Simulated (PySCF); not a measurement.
C₂H₆O, charge -1, doublet, at the geometry of the source list (a state made from the parent by changing its charge; the spin is typed, not shown lowest) (in this run its highest filled SCF level lies above zero, so its values depend strongly on the basis, on diffuse functions most of all); R2SCAN/6-31G** in PySCF.

Here is a job for PySCF.
```python
from pyscf import gto, scf, dft

mol = gto.Mole()
mol.atom = '''
    C     1.16640000    0.05490000   -0.08030000
    O    -0.03540000    0.25290000   -0.77830000
    C    -1.17010000   -0.02840000   -0.00110000
    H     1.26910000   -0.98730000    0.24800000
    H     1.22750000    0.70680000    0.80050000
    H     1.97150000    0.29950000   -0.76960000
    H    -1.17600000   -1.07450000    0.33100000
    H    -2.03540000    0.15660000   -0.63370000
    H    -1.21760000    0.61960000    0.88340000
'''
mol.basis = '6-31g**'
mol.charge = -1
mol.spin = 1
mol.verbose = 4
mol.build()

mf = dft.UKS(mol)
mf.xc = 'r2scan'
mf.kernel()
```

### Question
Predict the main parts of the log of this PySCF run.

### Answer

```
PySCF version 2.14.0

[INPUT] verbose = 4
[INPUT] num. atoms = 9
[INPUT] num. electrons = 27
[INPUT] charge = -1
[INPUT] spin (= nelec alpha-beta = 2S) = 1
[INPUT] symmetry False subgroup None
[INPUT] Mole.unit = angstrom
[INPUT] Symbol           X                Y                Z      unit          X                Y                Z       unit  Magmom
[INPUT]  1 C      1.166400000000   0.054900000000  -0.080300000000 AA    2.204176551693   0.103745964239  -0.151745007803 Bohr   0.0
[INPUT]  2 O     -0.035400000000   0.252900000000  -0.778300000000 AA   -0.066896304810   0.477911736903  -1.470773842749 Bohr   0.0
[INPUT]  3 C     -1.170100000000  -0.028400000000  -0.001100000000 AA   -2.211168538354  -0.053668221938  -0.002078698737 Bohr   0.0
[INPUT]  4 H      1.269100000000  -0.987300000000   0.248000000000 AA    2.398251424686  -1.865726602783   0.468652078892 Bohr   0.0
[INPUT]  5 H      1.227500000000   0.706800000000   0.800500000000 AA    2.319638817904   1.335658424843   1.512725762714 Bohr   0.0
[INPUT]  6 H      1.971500000000   0.299500000000  -0.769600000000 AA    3.725595054580   0.565972974307  -1.454333225465 Bohr   0.0
[INPUT]  7 H     -1.176000000000  -1.074500000000   0.331000000000 AA   -2.222317922489  -2.030510720845   0.625499347231 Bohr   0.0
[INPUT]  8 H     -2.035400000000   0.156600000000  -0.633700000000 AA   -3.846348553940   0.295931111107  -1.197519445137 Bohr   0.0
[INPUT]  9 H     -1.217600000000   0.619600000000   0.883400000000 AA   -2.300930529270   1.170874306781   1.669384058441 Bohr   0.0

nuclear repulsion = 84.1888614678707
number of shells = 36
number of NR pGTOs = 123
number of NR cGTOs = 72
basis = 6-31g**
ecp = {}

******** <class 'pyscf.dft.uks.UKS'> ********
method = UKS
initial guess = minao
damping factor = 0
level_shift factor = 0
DIIS = <class 'pyscf.scf.diis.CDIIS'>
diis_start_cycle = 1
diis_space = 8
diis_damp = 0
SCF conv_tol = 1e-09
SCF conv_tol_grad = None
SCF max_cycles = 50
direct_scf = True
direct_scf_tol = 1e-13
number electrons alpha = 14  beta = 13
XC library pyscf.dft.libxc version 7.1.2
    S. Lehtola, C. Steigemann, M. J. T. Oliveira, and M. A. L. Marques,  SoftwareX 7, 1–5 (2018)
XC functionals = r2scan
    J. W. Furness, A. D. Kaplan, J. Ning, J. P. Perdew, and J. Sun,  J. Phys. Chem. Lett. 11, 8208–8215 (2020)
    J. W. Furness, A. D. Kaplan, J. Ning, J. P. Perdew, and J. Sun,  J. Phys. Chem. Lett. 11, 9248–9248 (2020)
    J. W. Furness, A. D. Kaplan, J. Ning, J. P. Perdew, and J. Sun,  J. Phys. Chem. Lett. 11, 8208–8215 (2020)
    J. W. Furness, A. D. Kaplan, J. Ning, J. P. Perdew, and J. Sun,  J. Phys. Chem. Lett. 11, 9248–9248 (2020)
radial grids:
    Treutler-Ahlrichs [JCP 102, 346 (1995); DOI:10.1063/1.469408] (M4) radial grids

becke partition: Becke, JCP 88, 2547 (1988); DOI:10.1063/1.454033
pruning grids: <function nwchem_prune>
grids dens level: 3
symmetrized grids: False
atomic radii adjust function: <function treutler_atomic_radii_adjust>
small_rho_cutoff = 0
Set gradient conv threshold to 3.16228e-05
tot grids = 101168
init E= -154.969735069477

cycle= 1 E= -154.57807775226  delta_E= 0.392  |g|= 0.569  |ddm|= 3.61
cycle= 2 E= -154.133623803421  delta_E= 0.444  |g|= 1.18  |ddm|= 8.65
cycle= 3 E= -154.753025327348  delta_E= -0.619  |g|= 0.129  |ddm|= 3.14
cycle= 4 E= -154.758968187189  delta_E= -0.00594  |g|= 0.0869  |ddm|= 0.379
cycle= 5 E= -154.762228522867  delta_E= -0.00326  |g|= 0.0168  |ddm|= 0.645
cycle= 6 E= -154.762442580883  delta_E= -0.000214  |g|= 0.00261  |ddm|= 0.22
cycle= 7 E= -154.762453061247  delta_E= -1.05e-05  |g|= 0.000567  |ddm|= 0.0803
cycle= 8 E= -154.762453758133  delta_E= -6.97e-07  |g|= 0.000241  |ddm|= 0.0228
cycle= 9 E= -154.762453795809  delta_E= -3.77e-08  |g|= 0.000193  |ddm|= 0.00447
cycle= 10 E= -154.762453816633  delta_E= -2.08e-08  |g|= 0.000102  |ddm|= 0.00406
cycle= 11 E= -154.762453823752  delta_E= -7.12e-09  |g|= 3.26e-05  |ddm|= 0.00176
cycle= 12 E= -154.762453824473  delta_E= -7.21e-10  |g|= 3.87e-06  |ddm|= 0.000252
Extra cycle  E= -154.762453824489  delta_E= -1.64e-11  |g|= 1.88e-06  |ddm|= 6.13e-05
converged SCF energy = -154.762453824489  <S^2> = 0.75496678  2S+1 = 2.0049606
```
